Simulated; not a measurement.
Be2C (fluorite or antifluorite type, space group No. 225), DFT-PBEsol with PAW potentials, all energies at zero smearing, with the estimated change up to a 700 eV cutoff added, with one set of potentials and settings (totals compare only within such a set). Cell of 3 atoms (2 Be, 1 C): -428.173 eV.

```tsv
element	reference phase	E (eV/atom)
Be	P6_3/mmc, 2 atoms in the cell	-90.3483
C	P6_3/mmc, 4 atoms in the cell	-246.6950
```

Formation energy per atom, worked out: (-428.173 − 2×(-90.3483) − 1×(-246.6950))/3 = -0.260 eV/atom (-25 kJ per mol of atoms), at 0 K, without zero-point energy or fitted corrections.

Measured, for comparison: ΔH_f (eV/atom) -0.31 [room temperature; 298 K; sources disagree; as given in Amanda Wang, Ryan Kingsbury, Matthew McDermott et al., Scientific Reports (2021), doi:10.1038/s41598-021-94550-5] against -0.26. The calculation is for a static lattice.

Space group Fm-3m (fluorite or antifluorite type). The PBEsol relaxation kept the symmetry of its start. The references are the lowest solids computed at this level, not always the standard phases.

Potentials: the later of the program's two PAW sets.
